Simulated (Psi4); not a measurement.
# TPSS/cc-pVDZ run of C3H6 (propene)

Aim: the vertical ionisation energy of C3H6 (propene) at TPSS/cc-pVDZ, from 2 runs. 

Program for the calculation: Psi4 1.11.

2 further runs of the same task are left out: 2 set aside as unsound or not needed.

**Experimental background.**

NIST CCCBDB quotes, for the gas: dipole moment 0.36 D.

The results are compared with them further down.

### Step 1. Starting point

The species is C3H6 (9 atoms), meant as a singlet with charge 0. As SMILES, `C=CC`. The shape is that of a PBE0-D4/def2-TZVP optimisation.

Bond lengths: C1–C2 1.325 Å, C2–C3 1.490 Å, C1–H4 1.086 Å, C1–H5 1.084 Å, C2–H6 1.088 Å, C3–H7 1.095 Å, C3–H8 1.095 Å, C3–H9 1.092 Å. Some angles: C1–C2–C3 125.1°, C1–C2–H6 118.7°, C3–C2–H6 116.2°, C2–C1–H4 121.4°, C2–C1–H5 121.6°, C2–C3–H7 111.0°, C2–C3–H8 111.0°, C2–C3–H9 111.5°, H4–C1–H5 117.0°, H7–C3–H8 106.6°.

### Step 2. The energy at TPSS/cc-pVDZ

Contents of calc.py:

```python
import psi4

psi4.set_memory('1600 MB')
psi4.set_num_threads(1)
psi4.core.set_output_file('run.log', False)

geom = psi4.geometry("""
0 1
C     -1.129400     0.554100    -0.580200
C      0.157600     0.266300    -0.447400
C      0.744900    -0.543600     0.656400
H     -1.864800     0.202700     0.137400
H     -1.495500     1.149800    -1.408200
H      0.857000     0.641500    -1.192300
H      1.261600    -1.425300     0.264300
H      1.490400     0.033400     1.212800
H     -0.021900    -0.879100     1.357300
symmetry c1
""")

psi4.set_options({
    'basis': 'cc-pVDZ',
    'puream': True,
    'e_convergence': 1e-09,
    'd_convergence': 1e-08,
    'scf_type': 'pk',
    'dft_radial_points': 99,
    'dft_spherical_points': 590,
})

E = psi4.energy('tpss')
print('E =', round(E, 9))
```

Started as:

```bash
$ python calc.py
```

run.log:

```text
[...]
  Running in c1 symmetry.
[...]
  Nuclear repulsion =   70.998120861376321
[...]
  Multiplicity = 1
[...]
  Nalpha       = 12
  Nbeta        = 12
[...]
    Number of basis functions: 72
[...]
   @RKS iter   1:  -117.55266591401919   -1.89117e-01   1.11760e-02 DIIS/ADIIS
[...]
   @RKS iter  11:  -117.93188148334042   -5.40012e-12   2.85780e-09 DIIS
[...]
    Orbital Energies [Eh]
    ---------------------
    Doubly Occupied:
       1A     -9.996814     2A     -9.996566     3A     -9.985546
       4A     -0.728002     5A     -0.631118     6A     -0.505178
       7A     -0.421134     8A     -0.375923     9A     -0.371415
      10A     -0.329184    11A     -0.305143    12A     -0.223790
[...]
  @RKS Final Energy:  -117.93188148334042
   => Energetics <=
    Nuclear Repulsion Energy =             70.9981208613763215
    One-Electron Energy =                -297.3858331941997903
    Two-Electron Energy =                 126.9946286839780782
    DFT Exchange-Correlation Energy =     -18.5387978344950284
    Empirical Dispersion Energy =           0.0000000000000000
    VV10 Nonlocal Energy =                  0.0000000000000000
    Total Energy =                       -117.9318814833404190
[...]
 Multipole Moments:
 ------------------------------------------------------------------------------------
     Multipole            Electronic (a.u.)      Nuclear  (a.u.)        Total (a.u.)
 ------------------------------------------------------------------------------------
 L = 1.  Multiply by 2.5417464519 to convert [e a0] to [Debye]
 Dipole X            :         -0.4115487            0.5462822            0.1347336
 Dipole Y            :          0.6076624           -0.6666794           -0.0590170
 Dipole Z            :         -0.8355791            0.8939091            0.0583300
 Magnitude           :                                                    0.1582357
[...]
```

Standard output:

```text
E = -117.931881483
```

Wall time 43 s (1 thread of AMD EPYC 7R43 (Zen 3), shared host); peak memory 1.1 GiB.

### Step 3. The doublet cation

Contents of calc.in:

```
memory 1600 MB

molecule geom {
  1 2
  C
  C 1 1.325456
  C 2 1.489709 1 125.10552
  H 1 1.08593 2 121.40526 3 0.01461
  H 1 1.08373 4 116.99948 2 -179.99505
  H 2 1.08849 1 118.71729 5 0.01561
  H 3 1.094585 2 111.01457 6 -59.19719
  H 3 1.09466 7 106.56977 2 -120.99905
  H 3 1.091697 7 108.30056 8 -116.32554
  symmetry c1
  no_reorient
  no_com
}

set globals {
  reference uks
  puream true
  e_convergence 1e-09
  d_convergence 1e-08
  scf_type pk
  dft_radial_points 99
  dft_spherical_points 590
  maxiter 100
}

energy("tpss/cc-pVDZ")
```

Started as:

```bash
$ psi4 -n 1 calc.in calc.out
```

calc.out:

```text
[...]
  Running in c1 symmetry.
[...]
  Nuclear repulsion =   70.998131704016544
[...]
  Multiplicity = 2
[...]
  Nalpha       = 12
  Nbeta        = 11
[...]
    Number of basis functions: 72
[...]
   @UKS iter   1:  -117.38989443782681   -2.63453e-02   8.17050e-03 ADIIS/DIIS
[...]
   @UKS iter  12:  -117.57954811305787   -1.39977e-11   9.75588e-09 DIIS
[...]
   @S^2 Observed:                7.524667920E-01
[...]
    Orbital Energies [Eh]
    ---------------------
    Alpha Occupied:
       1A    -10.316138     2A    -10.310816     3A    -10.237973
       4A     -1.035029     5A     -0.901699     6A     -0.780646
       7A     -0.700407     8A     -0.653039     9A     -0.628827
      10A     -0.583595    11A     -0.564653    12A     -0.540422
    Alpha Virtual:
      13A     -0.312319    14A     -0.144186    15A     -0.125401
      16A     -0.102039    17A     -0.080183    18A     -0.069847
      19A     -0.064332    20A      0.011761    21A      0.094876
      22A      0.148912    23A      0.167285    24A      0.168199
      25A      0.213124    26A      0.256708    27A      0.257528
[...]
  @UKS Final Energy:  -117.57954811305787
   => Energetics <=
    Nuclear Repulsion Energy =             70.9981317040165436
    One-Electron Energy =                -290.7561142550657678
    Two-Electron Energy =                 120.4233319009760237
    DFT Exchange-Correlation Energy =     -18.2448974629846674
    Empirical Dispersion Energy =           0.0000000000000000
    VV10 Nonlocal Energy =                  0.0000000000000000
    Total Energy =                       -117.5795481130578679
[...]
 Multipole Moments:
 ------------------------------------------------------------------------------------
     Multipole            Electronic (a.u.)      Nuclear  (a.u.)        Total (a.u.)
 ------------------------------------------------------------------------------------
 L = 1.  Multiply by 2.5417464519 to convert [e a0] to [Debye]
 Dipole X            :          0.0002330           -0.0002276            0.0000054
 Dipole Y            :          1.2011454           -0.9783208            0.2228247
 Dipole Z            :         -0.9849948            0.7647536           -0.2202413
 Magnitude           :                                                    0.3133002
[...]
```

Run time: 75 s. Hardware: 1 thread of AMD EPYC 7R43 (Zen 3), shared host; peak memory 1.1 GiB.

### Step 4. Results

At TPSS/cc-pVDZ:

| quantity | value |
| --- | --- |
| singlet C3H6: total energy | -117.93188 Eh |
| singlet C3H6: dipole moment | 0.40 D |
| singlet C3H6: HOMO energy | -6.09 eV |
| singlet C3H6: LUMO energy | -0.09 eV |
| singlet C3H6: HOMO–LUMO gap | 6.00 eV |
| doublet cation: total energy | -117.57955 Eh |
| doublet cation: HOMO energy (highest over α and β) | -14.71 eV |
| doublet cation: LUMO energy (lowest over α and β) | -13.00 eV |
| doublet cation: ⟨S²⟩ | 0.752 |
| vertical ionisation energy (to the doublet cation) | 9.587 eV |

**Reading.** Removing an electron at fixed nuclei costs 9.59 eV (221 kcal/mol). The negative HOMO energy of the first species, 6.09 eV, lies 3.50 eV below that difference. At TPSS/cc-pVDZ: Experiment gives 0.36 D for the dipole moment (NIST CCCBDB), so the computed value is 0.04 D (12 %) too high.
